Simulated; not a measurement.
# AlPNH (triplet): wB97M-V, B2PLYP, PBE-QIDH, RPA-PBE over vertical spin and charge gaps and displaced geometries, cc-pVDZ

How well do these functionals follow the top wave-function level for AlPNH (triplet) over vertical spin and charge gaps and displaced geometries?

Program: an electronic-structure code, Gaussian basis. Level of theory: cc-pVDZ, all electrons in the functionals, frozen cores in the correlation of double hybrids and RPA. These are calculated values, not measurements.

The runs, in order: wB97M-V, B2PLYP, PBE-QIDH, RPA-PBE, at charge 0, triplet; charge 0, singlet; charge 0, quintet; charge 1, doublet; charge 1, quartet; displaced geometry v1; displaced geometry v2 (not every functional at every point).

29 further runs of the same task are left out: 10 for a known fault of the program, 9 that didn't finish, 10 set aside as unsound or not needed.

**1. The geometry**

The geometry is a PBE0/def2-TZVP stationary point (not a proven minimum).

4 atoms, charge 0, spin multiplicity 3.

Atoms are counted from 1 here; the program's logs count them from 0.

Bond lengths: N1–Al2 1.630 Å, N1–H4 0.999 Å, Al2–P3 2.260 Å. Angles: Al2–N1–H4 180.0°, N1–Al2–P3 180.0°.

No dispersion term is added; wB97M-V holds VV10 nonlocal correlation.

The geometry shown and the zero of energy belong to the point charge 0, triplet. The yardstick, UCCSD(T), and other wave-function levels (R restricted, U unrestricted, valence and pair active spaces) come from earlier runs.

**2. wB97M-V, charge 0, triplet**

The input, in.yaml:

```yaml
crystal:
  periodic: [false, false, false]
  atoms:
    - {symbol: N, position_ang: [0.000000, 0.000000, 1.130338]}
    - {symbol: Al, position_ang: [0.000000, 0.000000, -0.499668]}
    - {symbol: P, position_ang: [0.000000, 0.000000, -2.759714]}
    - {symbol: H, position_ang: [0.000000, 0.000000, 2.129045]}
basis:
  gaussian: {orbitals: cc-pVDZ}
magnetization: {spin_polarized: true, initial_magnetization: 2}
hamiltonian: {xc: {name: wB97M-V}}
output: {forces: true, orbitals: {seedname: orbitals}}
```

On the command line:

```
$ dft run in.yaml --threads 1 --pin off --events-out ev --progress --plain --max-ram 2393MiB
```

What it wrote (excerpt; [...] marks lines left out):

```text
Functional definition: wB97M-V
  name "wB97M-V"
  cite "Mardirossian & Head-Gordon, J. Chem. Phys. 144, 214110 (2016) doi:10.1063/1.4952647"
  cite "Becke, J. Chem. Phys. 107, 8554 (1997) doi:10.1063/1.475007"
  cite "Vydrov & Van Voorhis, J. Chem. Phys. 133, 244103 (2010) doi:10.1063/1.3521275"
  # Of w^i u^j: cxij and so on, Table III.
[...]
  gx(w, u) = 1 - cx + cx01*u + cx10*w
  gss(w, u) = css00 + css04*u^4 + css10*w + css20*w^2 + css43*w^4*u^3
  gos(w, u) = cos00 + cos10*w + (cos20 + cos21*u)*w^2 + (cos60 + cos61*u)*w^6
[...]
      + integral(e_c_pw_mod_opposite_spin*gos(b97_w_opposite, b97_u_opposite)) + vv10(b, c)
554 factors; integrals over basis functions are off by at most 1.3e-3 eV
166 factors; integrals over basis functions are off by at most 2.5e-5 eV
[...]
mean field -17387.76505926 eV, -638.9885800772 hartree, gradient 2.5e-5 eV, S^2 2.020698; 1 other end points of the search recorded, 0 dependent functions left out
[...]
reference -17387.76509772 eV, -638.9885814907 hartree; 19, 17 occupied and 36, 38 virtual orbitals, 554 factors
Total energy: -17387.76509772 eV, -638.9885814907 hartree
Atom 0 at     0.000000     0.000000     1.130338 Å, force    -0.000000    -0.000000    -0.189899 eV/Å
Atom 1 at     0.000000     0.000000    -0.499668 Å, force     0.000000     0.000000     0.181171 eV/Å
Atom 2 at     0.000000     0.000000    -2.759714 Å, force     0.000000     0.000000    -0.308474 eV/Å
Atom 3 at     0.000000     0.000000     2.129045 Å, force    -0.000000     0.000000     0.317202 eV/Å
Dipole moment:     0.000000    -0.000000    -0.380905 e Å
```

It took 11 s on 1 thread of Arm Neoverse V2, shared host.

From the report: ⟨S²⟩ of the determinant 2.021 (pure triplet: 2.00).

**3. wB97M-V, charge 0, singlet**

Edit in.yaml of step 2 so:

```diff
@@ -9,4 +9,4 @@
   gaussian: {orbitals: cc-pVDZ}
-magnetization: {spin_polarized: true, initial_magnetization: 2}
+magnetization: {spin_polarized: true, initial_magnetization: 0}
 hamiltonian: {xc: {name: wB97M-V}}
-output: {forces: true, orbitals: {seedname: orbitals}}
+output: {orbitals: {seedname: orbitals}}
```

Same command.

What it wrote (excerpt; [...] marks lines left out):

```text
Functional definition: wB97M-V
  name "wB97M-V"
  cite "Mardirossian & Head-Gordon, J. Chem. Phys. 144, 214110 (2016) doi:10.1063/1.4952647"
  cite "Becke, J. Chem. Phys. 107, 8554 (1997) doi:10.1063/1.475007"
  cite "Vydrov & Van Voorhis, J. Chem. Phys. 133, 244103 (2010) doi:10.1063/1.3521275"
  # Of w^i u^j: cxij and so on, Table III.
[...]
  gx(w, u) = 1 - cx + cx01*u + cx10*w
  gss(w, u) = css00 + css04*u^4 + css10*w + css20*w^2 + css43*w^4*u^3
  gos(w, u) = cos00 + cos10*w + (cos20 + cos21*u)*w^2 + (cos60 + cos61*u)*w^6
[...]
      + integral(e_c_pw_mod_opposite_spin*gos(b97_w_opposite, b97_u_opposite)) + vv10(b, c)
554 factors; integrals over basis functions are off by at most 1.3e-3 eV
166 factors; integrals over basis functions are off by at most 2.5e-5 eV
[...]
mean field -17387.36420400 eV, -638.9738489182 hartree, gradient 1.2e-5 eV, S^2 1.012272; 7 other end points of the search recorded, 0 dependent functions left out
reference -17387.36424257 eV, -638.9738503357 hartree; 18, 18 occupied and 37, 37 virtual orbitals, 554 factors
Total energy: -17387.36424257 eV, -638.9738503357 hartree
```

It took 33 s on 1 thread of Arm Neoverse V2, shared host.

From the report: ⟨S²⟩ of the determinant 1.012 (pure singlet: 0.00). The determinant is far from a pure spin state, so its energy mixes those of several spin states (harmless only where they are near-degenerate, as at dissociation).

From charge 0, triplet: +38.7 kJ/mol.

**4. wB97M-V, charge 0, quintet**

Edit in.yaml of step 3 so:

```diff
@@ -9,3 +9,3 @@
   gaussian: {orbitals: cc-pVDZ}
-magnetization: {spin_polarized: true, initial_magnetization: 0}
+magnetization: {spin_polarized: true, initial_magnetization: 4}
 hamiltonian: {xc: {name: wB97M-V}}
```

The command is unchanged.

What it wrote (excerpt; [...] marks lines left out):

```text
Functional definition: wB97M-V
  name "wB97M-V"
  cite "Mardirossian & Head-Gordon, J. Chem. Phys. 144, 214110 (2016) doi:10.1063/1.4952647"
  cite "Becke, J. Chem. Phys. 107, 8554 (1997) doi:10.1063/1.475007"
  cite "Vydrov & Van Voorhis, J. Chem. Phys. 133, 244103 (2010) doi:10.1063/1.3521275"
  # Of w^i u^j: cxij and so on, Table III.
[...]
  gx(w, u) = 1 - cx + cx01*u + cx10*w
  gss(w, u) = css00 + css04*u^4 + css10*w + css20*w^2 + css43*w^4*u^3
  gos(w, u) = cos00 + cos10*w + (cos20 + cos21*u)*w^2 + (cos60 + cos61*u)*w^6
[...]
      + integral(e_c_pw_mod_opposite_spin*gos(b97_w_opposite, b97_u_opposite)) + vv10(b, c)
554 factors; integrals over basis functions are off by at most 1.3e-3 eV
166 factors; integrals over basis functions are off by at most 2.5e-5 eV
[...]
mean field -17384.77005877 eV, -638.8785158393 hartree, gradient 8.3e-6 eV, S^2 6.004983; 4 other end points of the search recorded, 0 dependent functions left out
reference -17384.77009550 eV, -638.8785171890 hartree; 20, 16 occupied and 35, 39 virtual orbitals, 554 factors
Total energy: -17384.77009550 eV, -638.8785171890 hartree
```

Wall time 26 s (1 thread of Arm Neoverse V2, shared host).

From the report: ⟨S²⟩ of the determinant 6.005 (pure quintet: 6.00).

From charge 0, triplet: +289.0 kJ/mol.

**5. wB97M-V, charge 1, doublet**

Edit in.yaml of step 4 so:

```diff
@@ -9,3 +9,4 @@
   gaussian: {orbitals: cc-pVDZ}
-magnetization: {spin_polarized: true, initial_magnetization: 4}
+total_charge: 1
+magnetization: {spin_polarized: true, initial_magnetization: 1}
 hamiltonian: {xc: {name: wB97M-V}}
```

Launched as before.

What it wrote (excerpt; [...] marks lines left out):

```text
Functional definition: wB97M-V
  name "wB97M-V"
  cite "Mardirossian & Head-Gordon, J. Chem. Phys. 144, 214110 (2016) doi:10.1063/1.4952647"
  cite "Becke, J. Chem. Phys. 107, 8554 (1997) doi:10.1063/1.475007"
  cite "Vydrov & Van Voorhis, J. Chem. Phys. 133, 244103 (2010) doi:10.1063/1.3521275"
  # Of w^i u^j: cxij and so on, Table III.
[...]
  gx(w, u) = 1 - cx + cx01*u + cx10*w
  gss(w, u) = css00 + css04*u^4 + css10*w + css20*w^2 + css43*w^4*u^3
  gos(w, u) = cos00 + cos10*w + (cos20 + cos21*u)*w^2 + (cos60 + cos61*u)*w^6
[...]
      + integral(e_c_pw_mod_opposite_spin*gos(b97_w_opposite, b97_u_opposite)) + vv10(b, c)
554 factors; integrals over basis functions are off by at most 1.3e-3 eV
166 factors; integrals over basis functions are off by at most 2.5e-5 eV
[...]
mean field -17379.61782104 eV, -638.6891745952 hartree, gradient 3.8e-5 eV, S^2 1.733938; 7 other end points of the search recorded, 0 dependent functions left out
reference -17379.61786117 eV, -638.6891760698 hartree; 18, 17 occupied and 37, 38 virtual orbitals, 554 factors
Total energy: -17379.61786117 eV, -638.6891760698 hartree
```

Wall time 39 s (1 thread of Arm Neoverse V2, shared host).

From the report: ⟨S²⟩ of the determinant 1.734 (pure doublet: 0.75). The determinant is far from a pure spin state, so its energy mixes those of several spin states (harmless only where they are near-degenerate, as at dissociation).

From charge 0, triplet: +786.1 kJ/mol.

**6. wB97M-V, charge 1, quartet**

Edit in.yaml of step 5 so:

```diff
@@ -10,3 +10,3 @@
 total_charge: 1
-magnetization: {spin_polarized: true, initial_magnetization: 1}
+magnetization: {spin_polarized: true, initial_magnetization: 3}
 hamiltonian: {xc: {name: wB97M-V}}
```

The command is unchanged.

What it wrote (excerpt; [...] marks lines left out):

```text
Functional definition: wB97M-V
  name "wB97M-V"
  cite "Mardirossian & Head-Gordon, J. Chem. Phys. 144, 214110 (2016) doi:10.1063/1.4952647"
  cite "Becke, J. Chem. Phys. 107, 8554 (1997) doi:10.1063/1.475007"
  cite "Vydrov & Van Voorhis, J. Chem. Phys. 133, 244103 (2010) doi:10.1063/1.3521275"
  # Of w^i u^j: cxij and so on, Table III.
[...]
  gx(w, u) = 1 - cx + cx01*u + cx10*w
  gss(w, u) = css00 + css04*u^4 + css10*w + css20*w^2 + css43*w^4*u^3
  gos(w, u) = cos00 + cos10*w + (cos20 + cos21*u)*w^2 + (cos60 + cos61*u)*w^6
[...]
      + integral(e_c_pw_mod_opposite_spin*gos(b97_w_opposite, b97_u_opposite)) + vv10(b, c)
554 factors; integrals over basis functions are off by at most 1.3e-3 eV
166 factors; integrals over basis functions are off by at most 2.5e-5 eV
[...]
mean field -17379.57858299 eV, -638.6877326235 hartree, gradient 4.2e-5 eV, S^2 3.758124; 2 other end points of the search recorded, 0 dependent functions left out
reference -17379.57862312 eV, -638.6877340983 hartree; 19, 16 occupied and 36, 39 virtual orbitals, 554 factors
Total energy: -17379.57862312 eV, -638.6877340983 hartree
```

It took 20 s on 1 thread of Arm Neoverse V2, shared host.

From the report: ⟨S²⟩ of the determinant 3.758 (pure quartet: 3.75).

From charge 0, triplet: +789.9 kJ/mol.

**7. wB97M-V, displaced geometry v1**

The input, in.yaml:

```yaml
crystal:
  periodic: [false, false, false]
  atoms:
    - {symbol: N, position_ang: [0.002337, -0.001845, 1.152559]}
    - {symbol: Al, position_ang: [0.001504, -0.017987, -0.488601]}
    - {symbol: P, position_ang: [0.049468, 0.041323, -2.791260]}
    - {symbol: H, position_ang: [-0.053309, -0.021491, 2.127302]}
basis:
  gaussian: {orbitals: cc-pVDZ}
magnetization: {spin_polarized: true, initial_magnetization: 2}
hamiltonian: {xc: {name: wB97M-V}}
output: {orbitals: {seedname: orbitals}}
```

Launched as before.

What it wrote (excerpt; [...] marks lines left out):

```text
Functional definition: wB97M-V
  name "wB97M-V"
  cite "Mardirossian & Head-Gordon, J. Chem. Phys. 144, 214110 (2016) doi:10.1063/1.4952647"
  cite "Becke, J. Chem. Phys. 107, 8554 (1997) doi:10.1063/1.475007"
  cite "Vydrov & Van Voorhis, J. Chem. Phys. 133, 244103 (2010) doi:10.1063/1.3521275"
  # Of w^i u^j: cxij and so on, Table III.
[...]
  gx(w, u) = 1 - cx + cx01*u + cx10*w
  gss(w, u) = css00 + css04*u^4 + css10*w + css20*w^2 + css43*w^4*u^3
  gos(w, u) = cos00 + cos10*w + (cos20 + cos21*u)*w^2 + (cos60 + cos61*u)*w^6
[...]
      + integral(e_c_pw_mod_opposite_spin*gos(b97_w_opposite, b97_u_opposite)) + vv10(b, c)
554 factors; integrals over basis functions are off by at most 1.2e-3 eV
166 factors; integrals over basis functions are off by at most 2.3e-5 eV
[...]
mean field -17387.74489695 eV, -638.9878391260 hartree, gradient 5.7e-5 eV, S^2 2.019350; 2 other end points of the search recorded, 0 dependent functions left out
reference -17387.74493545 eV, -638.9878405408 hartree; 19, 17 occupied and 36, 38 virtual orbitals, 554 factors
Total energy: -17387.74493545 eV, -638.9878405408 hartree
```

It took 11 s on 1 thread of Arm Neoverse V2, shared host.

From the report: ⟨S²⟩ of the determinant 2.019 (pure triplet: 2.00).

From charge 0, triplet: +1.9 kJ/mol.

**8. wB97M-V, displaced geometry v2**

The input, in.yaml:

```yaml
crystal:
  periodic: [false, false, false]
  atoms:
    - {symbol: N, position_ang: [0.064568, 0.023749, 1.121179]}
    - {symbol: Al, position_ang: [-0.100306, 0.032123, -0.497233]}
    - {symbol: P, position_ang: [-0.023685, -0.000301, -2.765459]}
    - {symbol: H, position_ang: [0.059423, -0.055571, 2.141514]}
basis:
  gaussian: {orbitals: cc-pVDZ}
magnetization: {spin_polarized: true, initial_magnetization: 2}
hamiltonian: {xc: {name: wB97M-V}}
output: {orbitals: {seedname: orbitals}}
```

The command is unchanged.

What it wrote (excerpt; [...] marks lines left out):

```text
Functional definition: wB97M-V
  name "wB97M-V"
  cite "Mardirossian & Head-Gordon, J. Chem. Phys. 144, 214110 (2016) doi:10.1063/1.4952647"
  cite "Becke, J. Chem. Phys. 107, 8554 (1997) doi:10.1063/1.475007"
  cite "Vydrov & Van Voorhis, J. Chem. Phys. 133, 244103 (2010) doi:10.1063/1.3521275"
  # Of w^i u^j: cxij and so on, Table III.
[...]
  gx(w, u) = 1 - cx + cx01*u + cx10*w
  gss(w, u) = css00 + css04*u^4 + css10*w + css20*w^2 + css43*w^4*u^3
  gos(w, u) = cos00 + cos10*w + (cos20 + cos21*u)*w^2 + (cos60 + cos61*u)*w^6
[...]
      + integral(e_c_pw_mod_opposite_spin*gos(b97_w_opposite, b97_u_opposite)) + vv10(b, c)
554 factors; integrals over basis functions are off by at most 1.4e-3 eV
166 factors; integrals over basis functions are off by at most 2.4e-5 eV
[...]
mean field -17387.75316500 eV, -638.9881429715 hartree, gradient 6.9e-5 eV, S^2 2.019963; 2 other end points of the search recorded, 0 dependent functions left out
reference -17387.75320356 eV, -638.9881443885 hartree; 19, 17 occupied and 36, 38 virtual orbitals, 554 factors
Total energy: -17387.75320356 eV, -638.9881443885 hartree
```

Wall time 13 s (1 thread of Arm Neoverse V2, shared host).

From the report: ⟨S²⟩ of the determinant 2.020 (pure triplet: 2.00).

From charge 0, triplet: +1.1 kJ/mol.

**9. B2PLYP, charge 0, triplet**

The input, in.yaml:

```yaml
crystal:
  periodic: [false, false, false]
  atoms:
    - {symbol: N, position_ang: [0.000000, 0.000000, 1.130338]}
    - {symbol: Al, position_ang: [0.000000, 0.000000, -0.499668]}
    - {symbol: P, position_ang: [0.000000, 0.000000, -2.759714]}
    - {symbol: H, position_ang: [0.000000, 0.000000, 2.129045]}
basis:
  gaussian: {orbitals: cc-pVDZ}
magnetization: {spin_polarized: true, initial_magnetization: 2}
hamiltonian: {xc: {name: B2PLYP}}
correlation: {electrons: outside_noble_gas}
```

Launched as before.

What it wrote (excerpt; [...] marks lines left out):

```text
Functional definition: B2PLYP
  name "B2PLYP"
  cite "Grimme, J. Chem. Phys. 124, 034108 (2006) doi:10.1063/1.2148954"
  cite "Becke, Phys. Rev. A 38, 3098 (1988) doi:10.1103/PhysRevA.38.3098"
  cite "Lee, Yang & Parr, Phys. Rev. B 37, 785 (1988) doi:10.1103/PhysRevB.37.785"
[...]
554 factors; integrals over basis functions are off by at most 1.3e-3 eV
[...]
mean field -17378.20321206 eV, -638.6371886741 hartree, gradient 5.0e-6 eV, S^2 2.062903; 4 other end points of the search recorded, 0 dependent functions left out
11 core orbitals not correlated: weight in the atoms' cores, before any rotation towards them, 1.000 or more for the frozen orbitals, at most 0.000 for the correlated occupied ones
reference -17378.20334959 eV, -638.6371937282 hartree; 8, 6 occupied and 36, 38 virtual orbitals, 554 factors
second order -11.02108059 eV of doubles, -0.00000000 eV of singles
Total energy: -17381.17904135 eV, -638.7465483834 hartree
```

Wall time 4.4 s (1 thread of Arm Neoverse V2, shared host).

From the report: ⟨S²⟩ of the determinant 2.063 (pure triplet: 2.00).

**10. B2PLYP, charge 0, singlet**

Edit in.yaml of step 9 so:

```diff
@@ -9,3 +9,3 @@
   gaussian: {orbitals: cc-pVDZ}
-magnetization: {spin_polarized: true, initial_magnetization: 2}
+magnetization: {spin_polarized: true, initial_magnetization: 0}
 hamiltonian: {xc: {name: B2PLYP}}
```

The command is unchanged.

What it wrote (excerpt; [...] marks lines left out):

```text
Functional definition: B2PLYP
  name "B2PLYP"
  cite "Grimme, J. Chem. Phys. 124, 034108 (2006) doi:10.1063/1.2148954"
  cite "Becke, Phys. Rev. A 38, 3098 (1988) doi:10.1103/PhysRevA.38.3098"
  cite "Lee, Yang & Parr, Phys. Rev. B 37, 785 (1988) doi:10.1103/PhysRevB.37.785"
[...]
554 factors; integrals over basis functions are off by at most 1.3e-3 eV
[...]
mean field -17377.85825080 eV, -638.6245115817 hartree, gradient 7.7e-6 eV, S^2 1.071552; 8 other end points of the search recorded, 0 dependent functions left out
11 core orbitals not correlated: weight in the atoms' cores, before any rotation towards them, 1.000 or more for the frozen orbitals, at most 0.000 for the correlated occupied ones
reference -17377.85838706 eV, -638.6245165889 hartree; 7, 7 occupied and 37, 37 virtual orbitals, 554 factors
second order -10.90935163 eV of doubles, -0.00000000 eV of singles
Total energy: -17380.80391200 eV, -638.7327626338 hartree
```

It took 12 s on 1 thread of Arm Neoverse V2, shared host.

From the report: ⟨S²⟩ of the determinant 1.072 (pure singlet: 0.00). The determinant is far from a pure spin state, so its energy mixes those of several spin states (harmless only where they are near-degenerate, as at dissociation).

From charge 0, triplet: +36.2 kJ/mol.

**11. B2PLYP, charge 0, quintet**

Edit in.yaml of step 10 so:

```diff
@@ -9,3 +9,3 @@
   gaussian: {orbitals: cc-pVDZ}
-magnetization: {spin_polarized: true, initial_magnetization: 0}
+magnetization: {spin_polarized: true, initial_magnetization: 4}
 hamiltonian: {xc: {name: B2PLYP}}
```

Launched as before.

What it wrote (excerpt; [...] marks lines left out):

```text
Functional definition: B2PLYP
  name "B2PLYP"
  cite "Grimme, J. Chem. Phys. 124, 034108 (2006) doi:10.1063/1.2148954"
  cite "Becke, Phys. Rev. A 38, 3098 (1988) doi:10.1103/PhysRevA.38.3098"
  cite "Lee, Yang & Parr, Phys. Rev. B 37, 785 (1988) doi:10.1103/PhysRevB.37.785"
[...]
554 factors; integrals over basis functions are off by at most 1.3e-3 eV
[...]
mean field -17375.60402987 eV, -638.5416704902 hartree, gradient 2.7e-6 eV, S^2 6.008967; 6 other end points of the search recorded, 0 dependent functions left out
11 core orbitals not correlated: weight in the atoms' cores, before any rotation towards them, 1.000 or more for the frozen orbitals, at most 0.000 for the correlated occupied ones
reference -17375.60416327 eV, -638.5416753925 hartree; 9, 5 occupied and 35, 39 virtual orbitals, 554 factors
second order -8.72917741 eV of doubles, -0.00000000 eV of singles
Total energy: -17377.96104117 eV, -638.6282890578 hartree
```

It took 6.5 s on 1 thread of Arm Neoverse V2, shared host.

From the report: ⟨S²⟩ of the determinant 6.009 (pure quintet: 6.00).

From charge 0, triplet: +310.5 kJ/mol.

**12. B2PLYP, charge 1, doublet**

Edit in.yaml of step 11 so:

```diff
@@ -9,3 +9,4 @@
   gaussian: {orbitals: cc-pVDZ}
-magnetization: {spin_polarized: true, initial_magnetization: 4}
+total_charge: 1
+magnetization: {spin_polarized: true, initial_magnetization: 1}
 hamiltonian: {xc: {name: B2PLYP}}
```

Launched as before.

What it wrote (excerpt; [...] marks lines left out):

```text
Functional definition: B2PLYP
  name "B2PLYP"
  cite "Grimme, J. Chem. Phys. 124, 034108 (2006) doi:10.1063/1.2148954"
  cite "Becke, Phys. Rev. A 38, 3098 (1988) doi:10.1103/PhysRevA.38.3098"
  cite "Lee, Yang & Parr, Phys. Rev. B 37, 785 (1988) doi:10.1103/PhysRevB.37.785"
[...]
554 factors; integrals over basis functions are off by at most 1.3e-3 eV
[...]
mean field -17370.66943020 eV, -638.3603272971 hartree, gradient 7.6e-6 eV, S^2 1.747636; 9 other end points of the search recorded, 0 dependent functions left out
11 core orbitals not correlated: weight in the atoms' cores, before any rotation towards them, 1.000 or more for the frozen orbitals, at most 0.000 for the correlated occupied ones
reference -17370.66956598 eV, -638.3603322869 hartree; 7, 6 occupied and 37, 38 virtual orbitals, 554 factors
second order -8.22193570 eV of doubles, -0.00000000 eV of singles
Total energy: -17372.88948862 eV, -638.4419129392 hartree
```

Wall time 11 s (1 thread of Arm Neoverse V2, shared host).

From the report: ⟨S²⟩ of the determinant 1.748 (pure doublet: 0.75). The determinant is far from a pure spin state, so its energy mixes those of several spin states (harmless only where they are near-degenerate, as at dissociation).

From charge 0, triplet: +799.8 kJ/mol.

**13. B2PLYP, charge 1, quartet**

Edit in.yaml of step 12 so:

```diff
@@ -10,3 +10,3 @@
 total_charge: 1
-magnetization: {spin_polarized: true, initial_magnetization: 1}
+magnetization: {spin_polarized: true, initial_magnetization: 3}
 hamiltonian: {xc: {name: B2PLYP}}
```

The command is unchanged.

What it wrote (excerpt; [...] marks lines left out):

```text
Functional definition: B2PLYP
  name "B2PLYP"
  cite "Grimme, J. Chem. Phys. 124, 034108 (2006) doi:10.1063/1.2148954"
  cite "Becke, Phys. Rev. A 38, 3098 (1988) doi:10.1103/PhysRevA.38.3098"
  cite "Lee, Yang & Parr, Phys. Rev. B 37, 785 (1988) doi:10.1103/PhysRevB.37.785"
[...]
554 factors; integrals over basis functions are off by at most 1.3e-3 eV
[...]
mean field -17370.64358294 eV, -638.3593774280 hartree, gradient 5.4e-6 eV, S^2 3.763484; 2 other end points of the search recorded, 0 dependent functions left out
11 core orbitals not correlated: weight in the atoms' cores, before any rotation towards them, 1.000 or more for the frozen orbitals, at most 0.000 for the correlated occupied ones
reference -17370.64371891 eV, -638.3593824246 hartree; 8, 5 occupied and 36, 39 virtual orbitals, 554 factors
second order -8.17501636 eV of doubles, -0.00000000 eV of singles
Total energy: -17372.85097332 eV, -638.4404975283 hartree
```

Wall time 5.5 s (1 thread of Arm Neoverse V2, shared host).

From the report: ⟨S²⟩ of the determinant 3.763 (pure quartet: 3.75).

From charge 0, triplet: +803.5 kJ/mol.

(Continued in part 2 of 2.)
